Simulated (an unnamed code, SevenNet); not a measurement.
## Formation enthalpy of rock-salt RbCl: levels of theory against measurement

Reference value: -2.26 eV/atom (measured, 298 K, no zero-point or thermal correction; as tabulated in Zhang et al. (2018), doi:10.1038/s41524-018-0065-z).

| level (code) | value (eV/atom) |
|---|---|
| SevenNet-l3i5 | -1.988 |
| LDA (unnamed code) | ? |
| PBE (unnamed code) | -1.986 |
| PBEsol (unnamed code) | -1.989 |
| PBE-D3(BJ) (unnamed code) | -2.103 |
| rVV10 (unnamed code) | -2.150 |
| HSE06 (unnamed code) | ? |

Task: Some entries are withheld; supply them.

Result: 
- LDA (unnamed code), value (eV/atom): -2.117
- HSE06 (unnamed code), value (eV/atom): -2.075

Differences against the reference: SevenNet-l3i5 +0.272 eV/atom, LDA +0.143 eV/atom, PBE +0.274 eV/atom, PBEsol +0.271 eV/atom, PBE-D3(BJ) +0.157 eV/atom, rVV10 +0.110 eV/atom, HSE06 +0.185 eV/atom.

Leaving aside SevenNet-l3i5 (doubt noted below): Of the ranked levels rVV10 (+0.110 eV/atom) comes nearest. Once the reference is moved by up to 0.030 eV/atom (a margin picked here for doubts on the reference and the settings, and for temperature and zero-point motion) and values within 0.010 eV/atom count as equal, the farthest can be PBE (+0.274 eV/atom) or PBEsol (+0.271 eV/atom). Every level misses the reference by more than 0.05 eV/atom. Even the nearest is off by 0.110 eV/atom. All 6 levels lie above the reference.

The measured value isn't corrected to a static lattice, so vibrations enter the comparison.  SevenNet-l3i5: a reference is a gas molecule, outside the model's training data. HSE06: exact exchange on metals is sensitive to the k mesh and can open a false gap. Each level is taken at its own relaxed cell. The unnamed code's density-functional and Hartree–Fock values are scalar-relativistic unless marked +SOC, with PAW data made under PBE.

Machine-learned potentials (SevenNet-l3i5) are trained on DFT data: a solid inside that data is no test of them.

Differences are worked out from the printed values.
